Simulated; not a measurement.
# AlN (singlet): PBE, revPBE over a scan of the distance Al1–N2, 6-31G

How well do these functionals follow the top wave-function level for AlN (singlet) over a scan of the distance Al1–N2?

The runs use an electronic-structure code, Gaussian basis; 6-31G, all electrons in the functionals.

Plan: PBE, revPBE, at 1.320 Å; 1.478 Å; 1.668 Å; 1.806 Å; 2.063 Å; 2.288 Å; 2.710 Å; 3.015 Å; 3.703 Å; 4.546 Å; 5.583 Å.

22 further runs of the same task are left out: 3 for a known fault of the program, 15 that didn't finish, 4 set aside as unsound or not needed.

## (1) The system

The geometry derives from a PBE0/def2-TZVP stationary point (not a proven minimum). One bond is set to the value named and the two fragments are kept rigid.

2 atoms, charge 0, spin multiplicity 1.

Atoms are counted from 1 here; the program's logs count them from 0.

Bond lengths: Al1–N2 1.668 Å.

No dispersion term is added.

The geometry shown and the zero of energy belong to the point 1.668 Å. The yardstick, FCI, and other wave-function levels (R restricted, U unrestricted, valence and pair active spaces) come from earlier runs.

## (2) PBE, 1.320 Å

in.yaml reads:

```yaml
crystal:
  periodic: [false, false, false]
  atoms:
    - {symbol: Al, position_ang: [0.000000, 0.000000, 0.000000]}
    - {symbol: N, position_ang: [0.000000, 0.000000, 1.320000]}
basis:
  gaussian: {orbitals: 6-31G}
magnetization: {spin_polarized: true, initial_magnetization: 0}
hamiltonian: {xc: {name: PBE}}
output: {orbitals: {seedname: orbitals}}
```

The run is started by

```console
> dft run in.yaml --threads 1 --pin off --events-out ev --progress --plain --max-ram 2393MiB
```

The log of the run:

```text
Functional definition: PBE
  name "PBE"
  cite "Perdew, Burke & Ernzerhof, Phys. Rev. Lett. 77, 3865 (1996) doi:10.1103/PhysRevLett.77.3865"
  parent pbe
  parameter kappa = 0.804
  parameter beta = 0.06672455060314922
  exchange = pbe_x(kappa = kappa, mu = beta*pi^2/3)
  correlation = pbe_c(beta = beta)
275 factors; integrals over basis functions are off by at most 1.0e-4 eV
mean field evaluation 1: about -8037.2796 eV, gradient 7.4e1 eV
mean field evaluation 2: about -7896.5742 eV, gradient 1.1e2 eV
mean field evaluation 4: about -8062.4708 eV, gradient 3.1e1 eV
mean field evaluation 8: about -8070.9033 eV, gradient 1.9e-1 eV
mean field evaluation 16: about -8070.9058 eV, gradient 5.3e-4 eV
mean field evaluation 32: about -8069.2715 eV, gradient 3.7e0 eV
mean field -8070.96463591 eV, -296.6024796733 hartree, gradient 2.0e-5 eV, S^2 0.386802; 8 other end points of the search recorded, 0 dependent functions left out
reference -8070.96466839 eV, -296.6024808669 hartree; 10, 10 occupied and 12, 12 virtual orbitals, 275 factors
Total energy: -8070.96466839 eV, -296.6024808669 hartree
```

It took 1.2 s on 1 thread of AMD EPYC 7B13, shared host.

From the report: ⟨S²⟩ of the determinant 0.387 (pure singlet: 0.00).

## (3) PBE, 1.478 Å

Edit in.yaml of step 2 so:

```diff
@@ -4,3 +4,3 @@
     - {symbol: Al, position_ang: [0.000000, 0.000000, 0.000000]}
-    - {symbol: N, position_ang: [0.000000, 0.000000, 1.320000]}
+    - {symbol: N, position_ang: [0.000000, 0.000000, 1.478000]}
 basis:
```

The command is unchanged.

The log of the run, cut to the lines that bear on the results:

```text
Functional definition: PBE
  name "PBE"
  cite "Perdew, Burke & Ernzerhof, Phys. Rev. Lett. 77, 3865 (1996) doi:10.1103/PhysRevLett.77.3865"
  parent pbe
[...]
273 factors; integrals over basis functions are off by at most 1.0e-4 eV
[...]
mean field -8074.35132885 eV, -296.7269383434 hartree, gradient 8.5e-6 eV, S^2 0.444356; 18 other end points of the search recorded, 0 dependent functions left out
reference -8074.35135990 eV, -296.7269394844 hartree; 10, 10 occupied and 12, 12 virtual orbitals, 273 factors
Total energy: -8074.35135990 eV, -296.7269394844 hartree
```

Run time: 2.2 s. Hardware: 1 thread of AMD EPYC 7B13, shared host.

From the report: ⟨S²⟩ of the determinant 0.444 (pure singlet: 0.00).

## (4) PBE, 1.668 Å

Edit in.yaml of step 3 so:

```diff
@@ -4,3 +4,3 @@
     - {symbol: Al, position_ang: [0.000000, 0.000000, 0.000000]}
-    - {symbol: N, position_ang: [0.000000, 0.000000, 1.478000]}
+    - {symbol: N, position_ang: [0.000000, 0.000000, 1.668087]}
 basis:
```

The command is unchanged.

The log of the run, cut to the lines that bear on the results:

```text
Functional definition: PBE
  name "PBE"
  cite "Perdew, Burke & Ernzerhof, Phys. Rev. Lett. 77, 3865 (1996) doi:10.1103/PhysRevLett.77.3865"
  parent pbe
[...]
271 factors; integrals over basis functions are off by at most 1.1e-4 eV
[...]
mean field -8075.89467901 eV, -296.7836554156 hartree, gradient 1.1e-6 eV, S^2 0.810928; 21 other end points of the search recorded, 0 dependent functions left out
reference -8075.89470964 eV, -296.7836565413 hartree; 10, 10 occupied and 12, 12 virtual orbitals, 271 factors
Total energy: -8075.89470964 eV, -296.7836565413 hartree
```

It took 3.1 s on 1 thread of AMD EPYC 7B13, shared host.

From the report: ⟨S²⟩ of the determinant 0.811 (pure singlet: 0.00). The determinant is far from a pure spin state, so its energy mixes those of several spin states (harmless only where they are near-degenerate, as at dissociation).

## (5) PBE, 1.806 Å

Edit in.yaml of step 4 so:

```diff
@@ -4,3 +4,3 @@
     - {symbol: Al, position_ang: [0.000000, 0.000000, 0.000000]}
-    - {symbol: N, position_ang: [0.000000, 0.000000, 1.668087]}
+    - {symbol: N, position_ang: [0.000000, 0.000000, 1.806000]}
 basis:
```

Launched as before.

The log of the run, cut to the lines that bear on the results:

```text
Functional definition: PBE
  name "PBE"
  cite "Perdew, Burke & Ernzerhof, Phys. Rev. Lett. 77, 3865 (1996) doi:10.1103/PhysRevLett.77.3865"
  parent pbe
[...]
270 factors; integrals over basis functions are off by at most 1.1e-4 eV
[...]
mean field -8076.16550325 eV, -296.7936080227 hartree, gradient 9.8e-7 eV, S^2 1.010968; 15 other end points of the search recorded, 0 dependent functions left out
reference -8076.16553267 eV, -296.7936091038 hartree; 10, 10 occupied and 12, 12 virtual orbitals, 270 factors
Total energy: -8076.16553267 eV, -296.7936091038 hartree
```

Wall time 3.6 s (1 thread of AMD EPYC 7B13, shared host).

From the report: ⟨S²⟩ of the determinant 1.011 (pure singlet: 0.00). The determinant is far from a pure spin state, so its energy mixes those of several spin states (harmless only where they are near-degenerate, as at dissociation).

From 1.668 Å: -6.2 kcal/mol.

## (6) PBE, 2.063 Å

Edit in.yaml of step 5 so:

```diff
@@ -4,3 +4,3 @@
     - {symbol: Al, position_ang: [0.000000, 0.000000, 0.000000]}
-    - {symbol: N, position_ang: [0.000000, 0.000000, 1.806000]}
+    - {symbol: N, position_ang: [0.000000, 0.000000, 2.063000]}
 basis:
```

Same command.

The log of the run, cut to the lines that bear on the results:

```text
Functional definition: PBE
  name "PBE"
  cite "Perdew, Burke & Ernzerhof, Phys. Rev. Lett. 77, 3865 (1996) doi:10.1103/PhysRevLett.77.3865"
  parent pbe
[...]
270 factors; integrals over basis functions are off by at most 1.1e-4 eV
[...]
mean field -8075.90073780 eV, -296.7838780719 hartree, gradient 2.9e-6 eV, S^2 1.015145; 20 other end points of the search recorded, 0 dependent functions left out
reference -8075.90076638 eV, -296.7838791225 hartree; 10, 10 occupied and 12, 12 virtual orbitals, 270 factors
Total energy: -8075.90076638 eV, -296.7838791225 hartree
```

Wall time 4 s (1 thread of AMD EPYC 7B13, shared host).

From the report: ⟨S²⟩ of the determinant 1.015 (pure singlet: 0.00). The determinant is far from a pure spin state, so its energy mixes those of several spin states (harmless only where they are near-degenerate, as at dissociation).

From 1.668 Å: -0.1 kcal/mol.

## (7) PBE, 2.288 Å

Edit in.yaml of step 6 so:

```diff
@@ -4,3 +4,3 @@
     - {symbol: Al, position_ang: [0.000000, 0.000000, 0.000000]}
-    - {symbol: N, position_ang: [0.000000, 0.000000, 2.063000]}
+    - {symbol: N, position_ang: [0.000000, 0.000000, 2.288000]}
 basis:
```

Launched as before.

The log of the run, cut to the lines that bear on the results:

```text
Functional definition: PBE
  name "PBE"
  cite "Perdew, Burke & Ernzerhof, Phys. Rev. Lett. 77, 3865 (1996) doi:10.1103/PhysRevLett.77.3865"
  parent pbe
[...]
270 factors; integrals over basis functions are off by at most 1.5e-4 eV
[...]
mean field -8075.62241700 eV, -296.7736499711 hartree, gradient 5.2e-6 eV, S^2 1.000000; 15 other end points of the search recorded, 0 dependent functions left out
reference -8075.62244619 eV, -296.7736510440 hartree; 10, 10 occupied and 12, 12 virtual orbitals, 270 factors
Total energy: -8075.62244619 eV, -296.7736510440 hartree
```

It took 3 s on 1 thread of AMD EPYC 7B13, shared host.

From the report: ⟨S²⟩ of the determinant 1.000 (pure singlet: 0.00). The determinant is far from a pure spin state, so its energy mixes those of several spin states (harmless only where they are near-degenerate, as at dissociation).

From 1.668 Å: +6.3 kcal/mol.

## (8) PBE, 2.710 Å

Edit in.yaml of step 7 so:

```diff
@@ -4,3 +4,3 @@
     - {symbol: Al, position_ang: [0.000000, 0.000000, 0.000000]}
-    - {symbol: N, position_ang: [0.000000, 0.000000, 2.288000]}
+    - {symbol: N, position_ang: [0.000000, 0.000000, 2.710000]}
 basis:
```

Launched as before.

The log of the run, cut to the lines that bear on the results:

```text
Functional definition: PBE
  name "PBE"
  cite "Perdew, Burke & Ernzerhof, Phys. Rev. Lett. 77, 3865 (1996) doi:10.1103/PhysRevLett.77.3865"
  parent pbe
[...]
270 factors; integrals over basis functions are off by at most 1.6e-4 eV
[...]
mean field -8074.85532486 eV, -296.7454598550 hartree, gradient 5.0e-7 eV, S^2 1.000000; 19 other end points of the search recorded, 0 dependent functions left out
reference -8074.85535340 eV, -296.7454609038 hartree; 10, 10 occupied and 12, 12 virtual orbitals, 270 factors
Total energy: -8074.85535340 eV, -296.7454609038 hartree
```

It took 3.5 s on 1 thread of AMD EPYC 7B13, shared host.

From the report: ⟨S²⟩ of the determinant 1.000 (pure singlet: 0.00). The determinant is far from a pure spin state, so its energy mixes those of several spin states (harmless only where they are near-degenerate, as at dissociation).

From 1.668 Å: +24.0 kcal/mol.

## (9) PBE, 3.015 Å

Edit in.yaml of step 8 so:

```diff
@@ -4,3 +4,3 @@
     - {symbol: Al, position_ang: [0.000000, 0.000000, 0.000000]}
-    - {symbol: N, position_ang: [0.000000, 0.000000, 2.710000]}
+    - {symbol: N, position_ang: [0.000000, 0.000000, 3.015000]}
 basis:
```

Launched as before.

The log of the run, cut to the lines that bear on the results:

```text
Functional definition: PBE
  name "PBE"
  cite "Perdew, Burke & Ernzerhof, Phys. Rev. Lett. 77, 3865 (1996) doi:10.1103/PhysRevLett.77.3865"
  parent pbe
[...]
270 factors; integrals over basis functions are off by at most 2.0e-4 eV
[...]
mean field -8074.31736057 eV, -296.7256900319 hartree, gradient 1.4e-5 eV, S^2 1.000000; 20 other end points of the search recorded, 0 dependent functions left out
reference -8074.31738860 eV, -296.7256910622 hartree; 10, 10 occupied and 12, 12 virtual orbitals, 270 factors
Total energy: -8074.31738860 eV, -296.7256910622 hartree
```

Wall time 4.5 s (1 thread of AMD EPYC 7B13, shared host).

From the report: ⟨S²⟩ of the determinant 1.000 (pure singlet: 0.00). The determinant is far from a pure spin state, so its energy mixes those of several spin states (harmless only where they are near-degenerate, as at dissociation).

From 1.668 Å: +36.4 kcal/mol.

## (10) PBE, 3.703 Å

Edit in.yaml of step 9 so:

```diff
@@ -4,3 +4,3 @@
     - {symbol: Al, position_ang: [0.000000, 0.000000, 0.000000]}
-    - {symbol: N, position_ang: [0.000000, 0.000000, 3.015000]}
+    - {symbol: N, position_ang: [0.000000, 0.000000, 3.703000]}
 basis:
```

Same command.

The log of the run, cut to the lines that bear on the results:

```text
Functional definition: PBE
  name "PBE"
  cite "Perdew, Burke & Ernzerhof, Phys. Rev. Lett. 77, 3865 (1996) doi:10.1103/PhysRevLett.77.3865"
  parent pbe
[...]
270 factors; integrals over basis functions are off by at most 2.1e-4 eV
[...]
mean field -8073.48869905 eV, -296.6952372827 hartree, gradient 2.0e-6 eV, S^2 1.422393; 24 other end points of the search recorded, 0 dependent functions left out
reference -8073.48872825 eV, -296.6952383561 hartree; 10, 10 occupied and 12, 12 virtual orbitals, 270 factors
Total energy: -8073.48872825 eV, -296.6952383561 hartree
```

It took 7 s on 1 thread of AMD EPYC 7B13, shared host.

From the report: ⟨S²⟩ of the determinant 1.422 (pure singlet: 0.00). The determinant is far from a pure spin state, so its energy mixes those of several spin states (harmless only where they are near-degenerate, as at dissociation).

From 1.668 Å: +55.5 kcal/mol.

## (11) PBE, 4.546 Å

Edit in.yaml of step 10 so:

```diff
@@ -4,3 +4,3 @@
     - {symbol: Al, position_ang: [0.000000, 0.000000, 0.000000]}
-    - {symbol: N, position_ang: [0.000000, 0.000000, 3.703000]}
+    - {symbol: N, position_ang: [0.000000, 0.000000, 4.546000]}
 basis:
```

Same command.

The log of the run, cut to the lines that bear on the results:

```text
Functional definition: PBE
  name "PBE"
  cite "Perdew, Burke & Ernzerhof, Phys. Rev. Lett. 77, 3865 (1996) doi:10.1103/PhysRevLett.77.3865"
  parent pbe
[...]
270 factors; integrals over basis functions are off by at most 3.2e-4 eV
[...]
mean field -8073.12879175 eV, -296.6820109337 hartree, gradient 8.0e-6 eV, S^2 1.738022; 23 other end points of the search recorded, 0 dependent functions left out
reference -8073.12882504 eV, -296.6820121569 hartree; 10, 10 occupied and 12, 12 virtual orbitals, 270 factors
Total energy: -8073.12882504 eV, -296.6820121569 hartree
```

Run time: 7 s. Hardware: 1 thread of AMD EPYC 7B13, shared host.

From the report: ⟨S²⟩ of the determinant 1.738 (pure singlet: 0.00). The determinant is far from a pure spin state, so its energy mixes those of several spin states (harmless only where they are near-degenerate, as at dissociation).

From 1.668 Å: +63.8 kcal/mol.

## (12) PBE, 5.583 Å

Edit in.yaml of step 11 so:

```diff
@@ -4,3 +4,3 @@
     - {symbol: Al, position_ang: [0.000000, 0.000000, 0.000000]}
-    - {symbol: N, position_ang: [0.000000, 0.000000, 4.546000]}
+    - {symbol: N, position_ang: [0.000000, 0.000000, 5.583000]}
 basis:
```

The command is unchanged.

The log of the run, cut to the lines that bear on the results:

```text
Functional definition: PBE
  name "PBE"
  cite "Perdew, Burke & Ernzerhof, Phys. Rev. Lett. 77, 3865 (1996) doi:10.1103/PhysRevLett.77.3865"
  parent pbe
[...]
270 factors; integrals over basis functions are off by at most 1.7e-4 eV
[...]
mean field -8072.97184029 eV, -296.6762430737 hartree, gradient 7.4e-6 eV, S^2 1.843878; 23 other end points of the search recorded, 0 dependent functions left out
reference -8072.97187353 eV, -296.6762442953 hartree; 10, 10 occupied and 12, 12 virtual orbitals, 270 factors
Total energy: -8072.97187353 eV, -296.6762442953 hartree
```

Run time: 9.5 s. Hardware: 1 thread of AMD EPYC 7B13, shared host.

From the report: ⟨S²⟩ of the determinant 1.844 (pure singlet: 0.00). The determinant is far from a pure spin state, so its energy mixes those of several spin states (harmless only where they are near-degenerate, as at dissociation).

From 1.668 Å: +67.4 kcal/mol.

## (13) revPBE, 1.320 Å

in.yaml reads:

```yaml
crystal:
  periodic: [false, false, false]
  atoms:
    - {symbol: Al, position_ang: [0.000000, 0.000000, 0.000000]}
    - {symbol: N, position_ang: [0.000000, 0.000000, 1.320000]}
basis:
  gaussian: {orbitals: 6-31G}
magnetization: {spin_polarized: true, initial_magnetization: 0}
hamiltonian: {xc: {name: revPBE}}
```

The command is unchanged.

The log of the run:

```text
Functional definition: revPBE
  name "revPBE"
  cite "Zhang & Yang, Phys. Rev. Lett. 80, 890 (1998) doi:10.1103/PhysRevLett.80.890"
  cite "Perdew, Burke & Ernzerhof, Phys. Rev. Lett. 77, 3865 (1996) doi:10.1103/PhysRevLett.77.3865"
  parameter kappa = 1.245
  parameter beta = 0.06672455060314922
  exchange = pbe_x(kappa = kappa, mu = beta*pi^2/3)
  correlation = pbe_c(beta = beta)
275 factors; integrals over basis functions are off by at most 1.0e-4 eV
mean field evaluation 1: about -8041.2646 eV, gradient 7.4e1 eV
mean field evaluation 2: about -7900.9107 eV, gradient 1.1e2 eV
mean field evaluation 4: about -8067.1366 eV, gradient 2.9e1 eV
mean field evaluation 8: about -8074.3963 eV, gradient 2.9e0 eV
mean field evaluation 16: about -8074.4956 eV, gradient 3.3e-1 eV
mean field evaluation 32: about -8073.1551 eV, gradient 1.4e-3 eV
mean field -8074.53180524 eV, -296.7335707284 hartree, gradient 1.9e-5 eV, S^2 0.446824; 8 other end points of the search recorded, 0 dependent functions left out
reference -8074.53184567 eV, -296.7335722142 hartree; 10, 10 occupied and 12, 12 virtual orbitals, 275 factors
Total energy: -8074.53184567 eV, -296.7335722142 hartree
```

It took 1.1 s on 1 thread of AMD EPYC 7B13, shared host.

From the report: ⟨S²⟩ of the determinant 0.447 (pure singlet: 0.00).

## (14) revPBE, 1.478 Å

Edit in.yaml of step 13 so:

```diff
@@ -4,3 +4,3 @@
     - {symbol: Al, position_ang: [0.000000, 0.000000, 0.000000]}
-    - {symbol: N, position_ang: [0.000000, 0.000000, 1.320000]}
+    - {symbol: N, position_ang: [0.000000, 0.000000, 1.478000]}
 basis:
```

Launched as before.

The log of the run, cut to the lines that bear on the results:

```text
Functional definition: revPBE
  name "revPBE"
  cite "Zhang & Yang, Phys. Rev. Lett. 80, 890 (1998) doi:10.1103/PhysRevLett.80.890"
  cite "Perdew, Burke & Ernzerhof, Phys. Rev. Lett. 77, 3865 (1996) doi:10.1103/PhysRevLett.77.3865"
[...]
273 factors; integrals over basis functions are off by at most 1.0e-4 eV
[...]
mean field -8077.95179004 eV, -296.8592528517 hartree, gradient 4.1e-6 eV, S^2 0.467953; 17 other end points of the search recorded, 0 dependent functions left out
reference -8077.95182867 eV, -296.8592542713 hartree; 10, 10 occupied and 12, 12 virtual orbitals, 273 factors
Total energy: -8077.95182867 eV, -296.8592542713 hartree
```

Wall time 2.2 s (1 thread of AMD EPYC 7B13, shared host).

From the report: ⟨S²⟩ of the determinant 0.468 (pure singlet: 0.00).

## (15) revPBE, 1.668 Å

Edit in.yaml of step 14 so:

```diff
@@ -4,3 +4,3 @@
     - {symbol: Al, position_ang: [0.000000, 0.000000, 0.000000]}
-    - {symbol: N, position_ang: [0.000000, 0.000000, 1.478000]}
+    - {symbol: N, position_ang: [0.000000, 0.000000, 1.668087]}
 basis:
```

Same command.

The log of the run, cut to the lines that bear on the results:

```text
Functional definition: revPBE
  name "revPBE"
  cite "Zhang & Yang, Phys. Rev. Lett. 80, 890 (1998) doi:10.1103/PhysRevLett.80.890"
  cite "Perdew, Burke & Ernzerhof, Phys. Rev. Lett. 77, 3865 (1996) doi:10.1103/PhysRevLett.77.3865"
[...]
271 factors; integrals over basis functions are off by at most 1.1e-4 eV
[...]
mean field -8079.54920695 eV, -296.9179568401 hartree, gradient 3.7e-6 eV, S^2 0.824554; 23 other end points of the search recorded, 0 dependent functions left out
reference -8079.54924505 eV, -296.9179582402 hartree; 10, 10 occupied and 12, 12 virtual orbitals, 271 factors
Total energy: -8079.54924505 eV, -296.9179582402 hartree
```

Wall time 3 s (1 thread of AMD EPYC 7B13, shared host).

From the report: ⟨S²⟩ of the determinant 0.825 (pure singlet: 0.00). The determinant is far from a pure spin state, so its energy mixes those of several spin states (harmless only where they are near-degenerate, as at dissociation).

## (16) revPBE, 1.806 Å

Edit in.yaml of step 15 so:

```diff
@@ -4,3 +4,3 @@
     - {symbol: Al, position_ang: [0.000000, 0.000000, 0.000000]}
-    - {symbol: N, position_ang: [0.000000, 0.000000, 1.668087]}
+    - {symbol: N, position_ang: [0.000000, 0.000000, 1.806000]}
 basis:
```

Launched as before.

The log of the run, cut to the lines that bear on the results:

```text
Functional definition: revPBE
  name "revPBE"
  cite "Zhang & Yang, Phys. Rev. Lett. 80, 890 (1998) doi:10.1103/PhysRevLett.80.890"
  cite "Perdew, Burke & Ernzerhof, Phys. Rev. Lett. 77, 3865 (1996) doi:10.1103/PhysRevLett.77.3865"
[...]
270 factors; integrals over basis functions are off by at most 1.1e-4 eV
[...]
mean field -8079.86000297 eV, -296.9293783833 hartree, gradient 2.4e-6 eV, S^2 1.011792; 21 other end points of the search recorded, 0 dependent functions left out
reference -8079.86003953 eV, -296.9293797271 hartree; 10, 10 occupied and 12, 12 virtual orbitals, 270 factors
Total energy: -8079.86003953 eV, -296.9293797271 hartree
```

Wall time 3.6 s (1 thread of AMD EPYC 7B13, shared host).

From the report: ⟨S²⟩ of the determinant 1.012 (pure singlet: 0.00). The determinant is far from a pure spin state, so its energy mixes those of several spin states (harmless only where they are near-degenerate, as at dissociation).

From 1.668 Å: -7.2 kcal/mol.

## (17) revPBE, 2.063 Å

Edit in.yaml of step 16 so:

```diff
@@ -4,3 +4,3 @@
     - {symbol: Al, position_ang: [0.000000, 0.000000, 0.000000]}
-    - {symbol: N, position_ang: [0.000000, 0.000000, 1.806000]}
+    - {symbol: N, position_ang: [0.000000, 0.000000, 2.063000]}
 basis:
```

Same command.

The log of the run, cut to the lines that bear on the results:

```text
Functional definition: revPBE
  name "revPBE"
  cite "Zhang & Yang, Phys. Rev. Lett. 80, 890 (1998) doi:10.1103/PhysRevLett.80.890"
  cite "Perdew, Burke & Ernzerhof, Phys. Rev. Lett. 77, 3865 (1996) doi:10.1103/PhysRevLett.77.3865"
[...]
270 factors; integrals over basis functions are off by at most 1.1e-4 eV
[...]
mean field -8079.62887368 eV, -296.9208845388 hartree, gradient 3.3e-6 eV, S^2 1.016226; 20 other end points of the search recorded, 0 dependent functions left out
reference -8079.62890922 eV, -296.9208858448 hartree; 10, 10 occupied and 12, 12 virtual orbitals, 270 factors
Total energy: -8079.62890922 eV, -296.9208858448 hartree
```

Wall time 4.2 s (1 thread of AMD EPYC 7B13, shared host).

From the report: ⟨S²⟩ of the determinant 1.016 (pure singlet: 0.00). The determinant is far from a pure spin state, so its energy mixes those of several spin states (harmless only where they are near-degenerate, as at dissociation).

From 1.668 Å: -1.8 kcal/mol.

(Continued in part 2 of 2.)
